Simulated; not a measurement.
# AlH3 (singlet): SPW92, PBE, r2SCAN, PBE0 over a scan of the scale of all distances, cc-pVDZ, part 2 of 3

Gaussian basis; cc-pVDZ, all electrons in the functionals.

## (17) PBE, 2.385

Contents of in.yaml:

```yaml
crystal:
  periodic: [false, false, false]
  atoms:
    - {symbol: Al, position_ang: [0.000000, 0.000000, 0.000000]}
    - {symbol: H, position_ang: [3.782076, 0.035897, -0.000198]}
    - {symbol: H, position_ang: [-1.922126, 3.257419, -0.006654]}
    - {symbol: H, position_ang: [-1.859950, -3.293315, 0.006852]}
basis:
  gaussian: {orbitals: cc-pVDZ}
magnetization: {spin_polarized: true, initial_magnetization: 0}
hamiltonian: {xc: {name: PBE}}
output: {orbitals: {seedname: orbitals}}
```

Run with:

```
$ dft run in.yaml --threads 1 --pin off --events-out ev --progress --plain --max-ram 2393MiB
```

Standard output, cut to the lines that bear on the results:

```text
Functional definition: PBE
  name "PBE"
  cite "Perdew, Burke & Ernzerhof, Phys. Rev. Lett. 77, 3865 (1996) doi:10.1103/PhysRevLett.77.3865"
  parent pbe
[...]
314 factors; integrals over basis functions are off by at most 3.8e-4 eV
[...]
mean field -6632.29454783 eV, -243.7323291022 hartree, gradient 6.9e-6 eV, S^2 1.558498; 13 other end points of the search recorded, 0 dependent functions left out
reference -6632.29460196 eV, -243.7323310911 hartree; 8, 8 occupied and 25, 25 virtual orbitals, 314 factors
Total energy: -6632.29460196 eV, -243.7323310911 hartree
```

It took 4.8 s on 1 thread of Arm Neoverse V1, shared host.

From the report: ⟨S²⟩ of the determinant 1.558 (pure singlet: 0.00). The determinant is far from a pure spin state, so its energy mixes those of several spin states (harmless only where they are near-degenerate, as at dissociation).

From 1.000: +8.273 eV.

## (18) r2SCAN, 0.878

Contents of in.yaml:

```yaml
crystal:
  periodic: [false, false, false]
  atoms:
    - {symbol: Al, position_ang: [0.000000, 0.000000, 0.000000]}
    - {symbol: H, position_ang: [1.392311, 0.013215, -0.000073]}
    - {symbol: H, position_ang: [-0.707600, 1.199167, -0.002450]}
    - {symbol: H, position_ang: [-0.684711, -1.212382, 0.002522]}
basis:
  gaussian: {orbitals: cc-pVDZ}
hamiltonian: {xc: {name: r2SCAN}}
output: {forces: true}
```

The command is unchanged.

Standard output, cut to the lines that bear on the results:

```text
Functional definition: r2SCAN
  name "r2SCAN"
  cite "Furness, Kaplan, Ning, Perdew & Sun, J. Phys. Chem. Lett. 11, 8208 (2020) doi:10.1021/acs.jpclett.0c02405"
  cite "Furness, Kaplan, Ning, Perdew & Sun, J. Phys. Chem. Lett. 11, 9248 (2020) doi:10.1021/acs.jpclett.0c03077"
  parent r2scan
[...]
308 factors; integrals over basis functions are off by at most 1.1e-3 eV
[...]
Total energy: -6642.75040604 eV, -244.1165748040 hartree
Atom 0 at     0.000000     0.000000     0.000000 Å, force    -0.000062    -0.000001     0.000000 eV/Å
Atom 1 at     1.392311     0.013215    -0.000073 Å, force     3.980378     0.037779    -0.000208 eV/Å
Atom 2 at    -0.707600     1.199167    -0.002450 Å, force    -2.022876     3.428211    -0.007003 eV/Å
Atom 3 at    -0.684711    -1.212382     0.002522 Å, force    -1.957440    -3.465990     0.007211 eV/Å
Dipole moment:     0.000001     0.000000    -0.000000 e Å
```

Wall time 0.99 s (1 thread of Arm Neoverse V1, shared host).

## (19) r2SCAN, 1.000

Contents of in.yaml:

```yaml
crystal:
  periodic: [false, false, false]
  atoms:
    - {symbol: Al, position_ang: [0.000000, 0.000000, 0.000000]}
    - {symbol: H, position_ang: [1.585776, 0.015051, -0.000083]}
    - {symbol: H, position_ang: [-0.805923, 1.365794, -0.002790]}
    - {symbol: H, position_ang: [-0.779853, -1.380845, 0.002873]}
basis:
  gaussian: {orbitals: cc-pVDZ}
hamiltonian: {xc: {name: r2SCAN}}
output: {forces: true}
```

The command is unchanged.

Standard output, cut to the lines that bear on the results:

```text
Functional definition: r2SCAN
  name "r2SCAN"
  cite "Furness, Kaplan, Ning, Perdew & Sun, J. Phys. Chem. Lett. 11, 8208 (2020) doi:10.1021/acs.jpclett.0c02405"
  cite "Furness, Kaplan, Ning, Perdew & Sun, J. Phys. Chem. Lett. 11, 9248 (2020) doi:10.1021/acs.jpclett.0c03077"
  parent r2scan
[...]
308 factors; integrals over basis functions are off by at most 1.0e-3 eV
[...]
Total energy: -6643.79901098 eV, -244.1551103249 hartree
Atom 0 at     0.000000     0.000000     0.000000 Å, force     0.000113     0.000001    -0.000000 eV/Å
Atom 1 at     1.585776     0.015051    -0.000083 Å, force     0.098399     0.000934    -0.000005 eV/Å
Atom 2 at    -0.805923     1.365794    -0.002790 Å, force    -0.050065     0.084768    -0.000173 eV/Å
Atom 3 at    -0.779853    -1.380845     0.002873 Å, force    -0.048447    -0.085703     0.000178 eV/Å
Dipole moment:     0.000001     0.000000    -0.000000 e Å
```

It took 0.99 s on 1 thread of Arm Neoverse V1, shared host.

## (20) r2SCAN, 1.106

Contents of in.yaml:

```yaml
crystal:
  periodic: [false, false, false]
  atoms:
    - {symbol: Al, position_ang: [0.000000, 0.000000, 0.000000]}
    - {symbol: H, position_ang: [1.753868, 0.016646, -0.000092]}
    - {symbol: H, position_ang: [-0.891351, 1.510568, -0.003086]}
    - {symbol: H, position_ang: [-0.862518, -1.527215, 0.003178]}
basis:
  gaussian: {orbitals: cc-pVDZ}
hamiltonian: {xc: {name: r2SCAN}}
output: {forces: true}
```

Same command.

Standard output, cut to the lines that bear on the results:

```text
Functional definition: r2SCAN
  name "r2SCAN"
  cite "Furness, Kaplan, Ning, Perdew & Sun, J. Phys. Chem. Lett. 11, 8208 (2020) doi:10.1021/acs.jpclett.0c02405"
  cite "Furness, Kaplan, Ning, Perdew & Sun, J. Phys. Chem. Lett. 11, 9248 (2020) doi:10.1021/acs.jpclett.0c03077"
  parent r2scan
[...]
308 factors; integrals over basis functions are off by at most 1.2e-3 eV
[...]
Total energy: -6643.37920744 eV, -244.1396828292 hartree
Atom 0 at     0.000000     0.000000     0.000000 Å, force    -0.000006    -0.000000     0.000000 eV/Å
Atom 1 at     1.753868     0.016646    -0.000092 Å, force    -1.574366    -0.014943     0.000083 eV/Å
Atom 2 at    -0.891351     1.510568    -0.003086 Å, force     0.800127    -1.355989     0.002770 eV/Å
Atom 3 at    -0.862518    -1.527215     0.003178 Å, force     0.774245     1.370932    -0.002853 eV/Å
Dipole moment:    -0.000003    -0.000000     0.000000 e Å
```

Wall time 0.99 s (1 thread of Arm Neoverse V1, shared host).

From 1.000: +0.420 eV.

## (21) r2SCAN, 1.325

Contents of in.yaml:

```yaml
crystal:
  periodic: [false, false, false]
  atoms:
    - {symbol: Al, position_ang: [0.000000, 0.000000, 0.000000]}
    - {symbol: H, position_ang: [2.101153, 0.019943, -0.000110]}
    - {symbol: H, position_ang: [-1.067848, 1.809677, -0.003697]}
    - {symbol: H, position_ang: [-1.033306, -1.829620, 0.003807]}
basis:
  gaussian: {orbitals: cc-pVDZ}
hamiltonian: {xc: {name: r2SCAN}}
```

The command is unchanged.

Standard output, cut to the lines that bear on the results:

```text
Functional definition: r2SCAN
  name "r2SCAN"
  cite "Furness, Kaplan, Ning, Perdew & Sun, J. Phys. Chem. Lett. 11, 8208 (2020) doi:10.1021/acs.jpclett.0c02405"
  cite "Furness, Kaplan, Ning, Perdew & Sun, J. Phys. Chem. Lett. 11, 9248 (2020) doi:10.1021/acs.jpclett.0c03077"
  parent r2scan
[...]
308 factors; integrals over basis functions are off by at most 1.6e-3 eV
[...]
mean field -6641.00069045 eV, -244.0522739421 hartree, gradient 1.1e-5 eV, S^2 0.000000; 0 other end points of the search recorded, 0 dependent functions left out
reference -6641.00070169 eV, -244.0522743552 hartree; 8, 8 occupied and 25, 25 virtual orbitals, 308 factors
Total energy: -6641.00070169 eV, -244.0522743552 hartree
```

Run time: 0.88 s. Hardware: 1 thread of Arm Neoverse V1, shared host.

From 1.000: +2.798 eV.

## (22) r2SCAN, 1.487

Contents of in.yaml:

```yaml
crystal:
  periodic: [false, false, false]
  atoms:
    - {symbol: Al, position_ang: [0.000000, 0.000000, 0.000000]}
    - {symbol: H, position_ang: [2.358049, 0.022381, -0.000123]}
    - {symbol: H, position_ang: [-1.198407, 2.030936, -0.004149]}
    - {symbol: H, position_ang: [-1.159642, -2.053316, 0.004272]}
basis:
  gaussian: {orbitals: cc-pVDZ}
magnetization: {spin_polarized: true, initial_magnetization: 0}
hamiltonian: {xc: {name: r2SCAN}}
```

Same command.

Standard output, cut to the lines that bear on the results:

```text
Functional definition: r2SCAN
  name "r2SCAN"
  cite "Furness, Kaplan, Ning, Perdew & Sun, J. Phys. Chem. Lett. 11, 8208 (2020) doi:10.1021/acs.jpclett.0c02405"
  cite "Furness, Kaplan, Ning, Perdew & Sun, J. Phys. Chem. Lett. 11, 9248 (2020) doi:10.1021/acs.jpclett.0c03077"
  parent r2scan
[...]
308 factors; integrals over basis functions are off by at most 1.3e-3 eV
[...]
mean field -6639.01684929 eV, -243.9793691240 hartree, gradient 3.8e-7 eV, S^2 0.000000; 2 other end points of the search recorded, 0 dependent functions left out
reference -6639.01686296 eV, -243.9793696265 hartree; 8, 8 occupied and 25, 25 virtual orbitals, 308 factors
Total energy: -6639.01686296 eV, -243.9793696265 hartree
```

It took 1.9 s on 1 thread of Arm Neoverse V1, shared host.

From the report: ⟨S²⟩ of the determinant 0.000 (pure singlet: 0.00).

From 1.000: +4.782 eV.

## (23) r2SCAN, 1.721

Contents of in.yaml:

```yaml
crystal:
  periodic: [false, false, false]
  atoms:
    - {symbol: Al, position_ang: [0.000000, 0.000000, 0.000000]}
    - {symbol: H, position_ang: [2.729121, 0.025903, -0.000143]}
    - {symbol: H, position_ang: [-1.386993, 2.350531, -0.004802]}
    - {symbol: H, position_ang: [-1.342128, -2.376434, 0.004944]}
basis:
  gaussian: {orbitals: cc-pVDZ}
magnetization: {spin_polarized: true, initial_magnetization: 0}
hamiltonian: {xc: {name: r2SCAN}}
```

Same command.

Standard output, cut to the lines that bear on the results:

```text
Functional definition: r2SCAN
  name "r2SCAN"
  cite "Furness, Kaplan, Ning, Perdew & Sun, J. Phys. Chem. Lett. 11, 8208 (2020) doi:10.1021/acs.jpclett.0c02405"
  cite "Furness, Kaplan, Ning, Perdew & Sun, J. Phys. Chem. Lett. 11, 9248 (2020) doi:10.1021/acs.jpclett.0c03077"
  parent r2scan
[...]
308 factors; integrals over basis functions are off by at most 1.0e-3 eV
[...]
mean field -6637.05871029 eV, -243.9074088430 hartree, gradient 1.3e-5 eV, S^2 0.945062; 11 other end points of the search recorded, 0 dependent functions left out
reference -6637.05872481 eV, -243.9074093769 hartree; 8, 8 occupied and 25, 25 virtual orbitals, 308 factors
Total energy: -6637.05872481 eV, -243.9074093769 hartree
```

Run time: 9 s. Hardware: 1 thread of Arm Neoverse V1, shared host.

From the report: ⟨S²⟩ of the determinant 0.945 (pure singlet: 0.00). The determinant is far from a pure spin state, so its energy mixes those of several spin states (harmless only where they are near-degenerate, as at dissociation).

From 1.000: +6.740 eV.

## (24) r2SCAN, 2.012

Contents of in.yaml:

```yaml
crystal:
  periodic: [false, false, false]
  atoms:
    - {symbol: Al, position_ang: [0.000000, 0.000000, 0.000000]}
    - {symbol: H, position_ang: [3.190581, 0.030283, -0.000167]}
    - {symbol: H, position_ang: [-1.621517, 2.747977, -0.005613]}
    - {symbol: H, position_ang: [-1.569065, -2.778260, 0.005780]}
basis:
  gaussian: {orbitals: cc-pVDZ}
magnetization: {spin_polarized: true, initial_magnetization: 0}
hamiltonian: {xc: {name: r2SCAN}}
```

Same command.

Standard output, cut to the lines that bear on the results:

```text
Functional definition: r2SCAN
  name "r2SCAN"
  cite "Furness, Kaplan, Ning, Perdew & Sun, J. Phys. Chem. Lett. 11, 8208 (2020) doi:10.1021/acs.jpclett.0c02405"
  cite "Furness, Kaplan, Ning, Perdew & Sun, J. Phys. Chem. Lett. 11, 9248 (2020) doi:10.1021/acs.jpclett.0c03077"
  parent r2scan
[...]
308 factors; integrals over basis functions are off by at most 5.2e-4 eV
[...]
mean field -6635.93704030 eV, -243.8661882313 hartree, gradient 1.1e-5 eV, S^2 1.409267; 17 other end points of the search recorded, 0 dependent functions left out
reference -6635.93705615 eV, -243.8661888140 hartree; 8, 8 occupied and 25, 25 virtual orbitals, 308 factors
Total energy: -6635.93705615 eV, -243.8661888140 hartree
```

Wall time 9 s (1 thread of Arm Neoverse V1, shared host).

From the report: ⟨S²⟩ of the determinant 1.409 (pure singlet: 0.00). The determinant is far from a pure spin state, so its energy mixes those of several spin states (harmless only where they are near-degenerate, as at dissociation).

From 1.000: +7.862 eV.

## (25) r2SCAN, 2.385

Contents of in.yaml:

```yaml
crystal:
  periodic: [false, false, false]
  atoms:
    - {symbol: Al, position_ang: [0.000000, 0.000000, 0.000000]}
    - {symbol: H, position_ang: [3.782076, 0.035897, -0.000198]}
    - {symbol: H, position_ang: [-1.922126, 3.257419, -0.006654]}
    - {symbol: H, position_ang: [-1.859950, -3.293315, 0.006852]}
basis:
  gaussian: {orbitals: cc-pVDZ}
magnetization: {spin_polarized: true, initial_magnetization: 0}
hamiltonian: {xc: {name: r2SCAN}}
```

Launched as before.

Standard output, cut to the lines that bear on the results:

```text
Functional definition: r2SCAN
  name "r2SCAN"
  cite "Furness, Kaplan, Ning, Perdew & Sun, J. Phys. Chem. Lett. 11, 8208 (2020) doi:10.1021/acs.jpclett.0c02405"
  cite "Furness, Kaplan, Ning, Perdew & Sun, J. Phys. Chem. Lett. 11, 9248 (2020) doi:10.1021/acs.jpclett.0c03077"
  parent r2scan
[...]
314 factors; integrals over basis functions are off by at most 3.8e-4 eV
[...]
mean field -6635.33123902 eV, -243.8439254451 hartree, gradient 2.4e-6 eV, S^2 1.672046; 15 other end points of the search recorded, 0 dependent functions left out
reference -6635.33125702 eV, -243.8439261063 hartree; 8, 8 occupied and 25, 25 virtual orbitals, 314 factors
Total energy: -6635.33125702 eV, -243.8439261063 hartree
```

It took 11 s on 1 thread of Arm Neoverse V1, shared host.

From the report: ⟨S²⟩ of the determinant 1.672 (pure singlet: 0.00). The determinant is far from a pure spin state, so its energy mixes those of several spin states (harmless only where they are near-degenerate, as at dissociation).

From 1.000: +8.468 eV.

## (26) PBE0, 0.878

Contents of in.yaml:

```yaml
crystal:
  periodic: [false, false, false]
  atoms:
    - {symbol: Al, position_ang: [0.000000, 0.000000, 0.000000]}
    - {symbol: H, position_ang: [1.392311, 0.013215, -0.000073]}
    - {symbol: H, position_ang: [-0.707600, 1.199167, -0.002450]}
    - {symbol: H, position_ang: [-0.684711, -1.212382, 0.002522]}
basis:
  gaussian: {orbitals: cc-pVDZ}
hamiltonian: {xc: {name: PBE0}}
output: {forces: true, orbitals: {seedname: orbitals}}
```

The command is unchanged.

Standard output, cut to the lines that bear on the results:

```text
Functional definition: PBE0
  name "PBE0"
  cite "Adamo & Barone, J. Chem. Phys. 110, 6158 (1999) doi:10.1063/1.478522"
  cite "Perdew, Burke & Ernzerhof, Phys. Rev. Lett. 77, 3865 (1996) doi:10.1103/PhysRevLett.77.3865"
  parent pbe
[...]
308 factors; integrals over basis functions are off by at most 1.1e-3 eV
[...]
Total energy: -6640.33548885 eV, -244.0278282343 hartree
Atom 0 at     0.000000     0.000000     0.000000 Å, force    -0.000041    -0.000000     0.000000 eV/Å
Atom 1 at     1.392311     0.013215    -0.000073 Å, force     4.024507     0.038198    -0.000210 eV/Å
Atom 2 at    -0.707600     1.199167    -0.002450 Å, force    -2.045314     3.466205    -0.007081 eV/Å
Atom 3 at    -0.684711    -1.212382     0.002522 Å, force    -1.979153    -3.504403     0.007291 eV/Å
Dipole moment:     0.000000     0.000000    -0.000000 e Å
```

Wall time 0.48 s (1 thread of Arm Neoverse V1, shared host).

## (27) PBE0, 1.000

Contents of in.yaml:

```yaml
crystal:
  periodic: [false, false, false]
  atoms:
    - {symbol: Al, position_ang: [0.000000, 0.000000, 0.000000]}
    - {symbol: H, position_ang: [1.585776, 0.015051, -0.000083]}
    - {symbol: H, position_ang: [-0.805923, 1.365794, -0.002790]}
    - {symbol: H, position_ang: [-0.779853, -1.380845, 0.002873]}
basis:
  gaussian: {orbitals: cc-pVDZ}
hamiltonian: {xc: {name: PBE0}}
output: {forces: true, orbitals: {seedname: orbitals}}
```

The command is unchanged.

Standard output, cut to the lines that bear on the results:

```text
Functional definition: PBE0
  name "PBE0"
  cite "Adamo & Barone, J. Chem. Phys. 110, 6158 (1999) doi:10.1063/1.478522"
  cite "Perdew, Burke & Ernzerhof, Phys. Rev. Lett. 77, 3865 (1996) doi:10.1103/PhysRevLett.77.3865"
  parent pbe
[...]
308 factors; integrals over basis functions are off by at most 1.0e-3 eV
[...]
Total energy: -6641.40871372 eV, -244.0672685207 hartree
Atom 0 at     0.000000     0.000000     0.000000 Å, force     0.000008     0.000000    -0.000000 eV/Å
Atom 1 at     1.585776     0.015051    -0.000083 Å, force     0.133171     0.001264    -0.000007 eV/Å
Atom 2 at    -0.805923     1.365794    -0.002790 Å, force    -0.067684     0.114671    -0.000234 eV/Å
Atom 3 at    -0.779853    -1.380845     0.002873 Å, force    -0.065495    -0.115935     0.000241 eV/Å
Dipole moment:     0.000000     0.000000    -0.000000 e Å
```

Wall time 0.51 s (1 thread of Arm Neoverse V1, shared host).

## (28) PBE0, 1.106

Contents of in.yaml:

```yaml
crystal:
  periodic: [false, false, false]
  atoms:
    - {symbol: Al, position_ang: [0.000000, 0.000000, 0.000000]}
    - {symbol: H, position_ang: [1.753868, 0.016646, -0.000092]}
    - {symbol: H, position_ang: [-0.891351, 1.510568, -0.003086]}
    - {symbol: H, position_ang: [-0.862518, -1.527215, 0.003178]}
basis:
  gaussian: {orbitals: cc-pVDZ}
hamiltonian: {xc: {name: PBE0}}
output: {forces: true, orbitals: {seedname: orbitals}}
```

Same command.

Standard output, cut to the lines that bear on the results:

```text
Functional definition: PBE0
  name "PBE0"
  cite "Adamo & Barone, J. Chem. Phys. 110, 6158 (1999) doi:10.1063/1.478522"
  cite "Perdew, Burke & Ernzerhof, Phys. Rev. Lett. 77, 3865 (1996) doi:10.1103/PhysRevLett.77.3865"
  parent pbe
[...]
308 factors; integrals over basis functions are off by at most 1.2e-3 eV
[...]
Total energy: -6640.99981734 eV, -244.0522418557 hartree
Atom 0 at     0.000000     0.000000     0.000000 Å, force    -0.000036    -0.000000     0.000000 eV/Å
Atom 1 at     1.753868     0.016646    -0.000092 Å, force    -1.567659    -0.014879     0.000082 eV/Å
Atom 2 at    -0.891351     1.510568    -0.003086 Å, force     0.796733    -1.350191     0.002758 eV/Å
Atom 3 at    -0.862518    -1.527215     0.003178 Å, force     0.770961     1.365071    -0.002841 eV/Å
Dipole moment:    -0.000000    -0.000000     0.000000 e Å
```

Run time: 0.48 s. Hardware: 1 thread of Arm Neoverse V1, shared host.

From 1.000: +0.409 eV.

## (29) PBE0, 1.325

Contents of in.yaml:

```yaml
crystal:
  periodic: [false, false, false]
  atoms:
    - {symbol: Al, position_ang: [0.000000, 0.000000, 0.000000]}
    - {symbol: H, position_ang: [2.101153, 0.019943, -0.000110]}
    - {symbol: H, position_ang: [-1.067848, 1.809677, -0.003697]}
    - {symbol: H, position_ang: [-1.033306, -1.829620, 0.003807]}
basis:
  gaussian: {orbitals: cc-pVDZ}
hamiltonian: {xc: {name: PBE0}}
output: {orbitals: {seedname: orbitals}}
```

The command is unchanged.

Standard output, cut to the lines that bear on the results:

```text
Functional definition: PBE0
  name "PBE0"
  cite "Adamo & Barone, J. Chem. Phys. 110, 6158 (1999) doi:10.1063/1.478522"
  cite "Perdew, Burke & Ernzerhof, Phys. Rev. Lett. 77, 3865 (1996) doi:10.1103/PhysRevLett.77.3865"
  parent pbe
[...]
308 factors; integrals over basis functions are off by at most 1.6e-3 eV
[...]
mean field -6638.59033257 eV, -243.9636949237 hartree, gradient 4.1e-5 eV, S^2 0.000000; 0 other end points of the search recorded, 0 dependent functions left out
reference -6638.59036072 eV, -243.9636959583 hartree; 8, 8 occupied and 25, 25 virtual orbitals, 308 factors
Total energy: -6638.59036072 eV, -243.9636959583 hartree
```

Wall time 0.39 s (1 thread of Arm Neoverse V1, shared host).

From 1.000: +2.818 eV.

Orbitals, density, ELF and potential are computed afterwards from the orbital file.

Frontier orbitals at PBE0/cc-pVDZ, with the share of their density that lies nearest to each atom:

```tsv
orbital	energy (eV)	lies on
HOMO-1	-7.88	H3, H4 about 43 % each; Al1 14 %
HOMO	-7.88	H2 59 %; H3, H4 about 15 % each; Al1 12 %
LUMO	-2.28	Al1 68 %; H2, H3, H4 about 11 % each
```

ELF in a plane through or near 4 of the atoms.

Ten even steps from ' ' (0.00) to '@' (1.00):
```
                                                        
                                                        
                      --**####**--                      
                  ::**@@@@@@@@@@@@**::                  
                ::**@@@@@@@@@@@@@@@@##::                
                --##@@@@@@@@@@@@@@@@%%--                
                ..++%%@@@@@@@@@@@@@@++..                
                  ::++%%@@@@@@@@%%++::                  
            ......::====::....::====::......            
        ::++**####**++::==##%%==::****######++::        
      ==@@@@@@@@@@@@@@==--####--==@@@@@@@@@@@@%%==      
      ##@@@@@@@@@@@@@@@@::    ::@@@@@@@@@@@@@@@@##      
      ##@@@@@@@@@@@@@@@@##++==##@@@@@@@@@@@@@@@@##      
      ==@@@@@@@@@@@@@@@@==::::==@@@@@@@@@@@@@@%%==      
        ==%%@@@@@@@@@@**..    ..**@@@@@@@@@@%%==        
            ::======::..        ..::======::            
                                                        
                                                        
                                                        
                                                        
```
The map spans 8.8 Å across and 9.4 Å up, centred on the molecule. Atoms in the plane (x, y in Å): Al1 (0.0, 0.0), H2 (0.0, 2.1), H3 (-1.8, -1.1), H4 (1.8, -1.1).

On the surface of density 0.002 e/bohr³ the electrostatic potential runs from -0.27 to 3.65 V.

## (30) PBE0, 1.487

Contents of in.yaml:

```yaml
crystal:
  periodic: [false, false, false]
  atoms:
    - {symbol: Al, position_ang: [0.000000, 0.000000, 0.000000]}
    - {symbol: H, position_ang: [2.358049, 0.022381, -0.000123]}
    - {symbol: H, position_ang: [-1.198407, 2.030936, -0.004149]}
    - {symbol: H, position_ang: [-1.159642, -2.053316, 0.004272]}
basis:
  gaussian: {orbitals: cc-pVDZ}
magnetization: {spin_polarized: true, initial_magnetization: 0}
hamiltonian: {xc: {name: PBE0}}
output: {orbitals: {seedname: orbitals}}
```

Launched as before.

Standard output, cut to the lines that bear on the results:

```text
Functional definition: PBE0
  name "PBE0"
  cite "Adamo & Barone, J. Chem. Phys. 110, 6158 (1999) doi:10.1063/1.478522"
  cite "Perdew, Burke & Ernzerhof, Phys. Rev. Lett. 77, 3865 (1996) doi:10.1103/PhysRevLett.77.3865"
  parent pbe
[...]
308 factors; integrals over basis functions are off by at most 1.3e-3 eV
[...]
mean field -6636.53440418 eV, -243.8881409489 hartree, gradient 3.8e-6 eV, S^2 0.000000; 1 other end points of the search recorded, 0 dependent functions left out
reference -6636.53443249 eV, -243.8881419893 hartree; 8, 8 occupied and 25, 25 virtual orbitals, 308 factors
Total energy: -6636.53443249 eV, -243.8881419893 hartree
```

Run time: 0.75 s. Hardware: 1 thread of Arm Neoverse V1, shared host.

From the report: ⟨S²⟩ of the determinant 0.000 (pure singlet: 0.00).

From 1.000: +4.874 eV.

[end of part 2 of 3]
